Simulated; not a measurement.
With the unnamed program at the PBEsol level (PAW), Ag in the fcc (Cu type) structure (Fm-3m) relaxes to a = 4.053 Å. Ag has 12 nearest neighbours from 2.87 Å (cuboctahedral).

Electronic character: metallic (no gap). Gap from PBEsol with spin–orbit coupling: none (metallic).

The bulk modulus is 118 GPa. The relaxed-ion elastic constants in GPa are C11 = 144, C12 = 107, C44 = 51.4. The elastic constants imply a Debye temperature near 233 K. The phonon dispersion is stable (no imaginary branch).

Measured, for comparison: a (Å) 4.062 [static lattice; 0 K; as given in Daniel Mejia-Rodriguez, S. B. Trickey, Physical review. B. (2018), arXiv:1807.09216] against 4.053; B₀ (GPa) 110 [static lattice; 0 K; as given in H. Levämäki, M. P. J. Punkkinen, K. Kokko et al., Physical Review B (2014), arXiv:1402.3671] against 118; C11 (GPa) 131 [0 K or low temperature; 0 K; as given in Changle Li, Song Lu, Levente Vitos, Scripta Materialia (2021), arXiv:2102.01972] against 144. The calculation is for a static lattice.

The PBEsol relaxation kept the symmetry of its start. No spin polarisation was allowed. As this level gives no gap, shear constants depend on the k-mesh and smearing (Fermi–Dirac, 0.1 eV here). As this level gives no gap, phonon frequencies hold no LO–TO term and depend on the k-mesh and smearing (Fermi–Dirac, 0.1 eV here). Scalar-relativistic: spin–orbit coupling is off unless named, which matters more the heavier the elements.

Potentials: the earlier of the program's two PAW sets. The files were generated under PBE; for other functionals the program regenerates the frozen cores, and for LDA and PBEsol the local potential too.
